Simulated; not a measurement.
Property card for CdSe

CdSe:
```yaml
crystal:
  lattice:
    - [0.00000, 3.09813, 3.09813]
    - [3.09813, 0.00000, 3.09813]
    - [3.09813, 3.09813, 0.00000]
  atoms:
    - { symbol: Se, position: [0.75000, 0.75000, 0.75000] }
    - { symbol: Cd, position: [0.00000, 0.00000, 0.00000] }
```

Space group F-43m (No. 216), zinc blende; conventional cell a = b = c = 6.196 Å, α = β = γ = 90.00°.

Method: plane-wave PAW PBE. The cell and atoms are relaxed at this level. Other levels are named where they apply.

**Cell and energy**

```yaml
volume_per_atom: 29.74 Å³
density: 5.34 g/cm³
Formation energy from the elements (no fitted shifts): -0.63 eV/atom
```

**Electronic structure**

```yaml
band_gap: 0.49 eV (direct)
valence_band_maximum: at Γ
conduction_band_minimum: at Γ
electron_effective_mass: 0.052 mₑ (isotropic)
Hole effective mass, band 1 of 3 at the edge: 0.73 along [100], 3.3 along [110], 1.5 along [111] (mₑ)
Hole effective mass, band 2 of 3 at the edge: 0.73 along [100], 0.73 along [110], 1.5 along [111] (mₑ)
Hole effective mass, band 3 of 3 at the edge: 0.053 along [100], 0.050 along [110], 0.049 along [111] (mₑ)
```

**Mechanics**

```yaml
Bulk modulus (Birch–Murnaghan fit): 44.7 GPa
Pressure derivative B′: 4.7
```

Measured values beside these (the calculation is for a static lattice, so differences also hold thermal and zero-point effects unless the basis says static lattice):

```tsv
quantity	measured	PBE	basis and source
gap (eV)	1.77	0.49 (no spin–orbit coupling)	0 K or low temperature; as given in arXiv:1206.3780
a (Å)	6.077	6.196	room temperature; as given in arXiv:1206.3780
```

The cell was relaxed with PBE under the symmetry of its start. The references are the lowest solids computed at this level, not always the standard phases. Spin–orbit coupling is left out wherever it is not named.

Potentials: the later of the program's two PAW sets.
